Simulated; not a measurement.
With LDA in a plane-wave PAW code, Eu in the bcc (W type) structure (Im-3m) relaxes to a = 4.105 Å.

Electronic character: metallic (no gap). The magnetic state found is ferromagnetic. The net moment is 7.16 μB per atom.

An equation-of-state fit gives a bulk modulus of 19.5 GPa. The relaxed-ion elastic constants in GPa are C11 = 20.3, C12 = 18.5, C44 = 20.0.

Measured, for comparison: B₀ (GPa) 10.9 [room temperature; as given in arXiv:1012.3782] against 19.5. The calculation is for a static lattice.

The LDA relaxation kept the symmetry of its start. Magnetic state: ferromagnetic, chosen from 3 collinear starts compared on coarse meshes (ties went to the first, and starts can fall back to one state), not a proven ground state. Textbook magnetic order: helical. The volume lies over 15 % below that of the usual cell of this phase: another minimum, or an error of the functional. The 4f shell is in the valence, and the state reached may lie above the lowest one. No Hubbard U is applied. As this level gives no gap, shear constants depend on the k-mesh and smearing (Fermi–Dirac, 0.1 eV here). Spin–orbit coupling is left out wherever it is not named.

Potentials: the later of the program's two PAW sets.
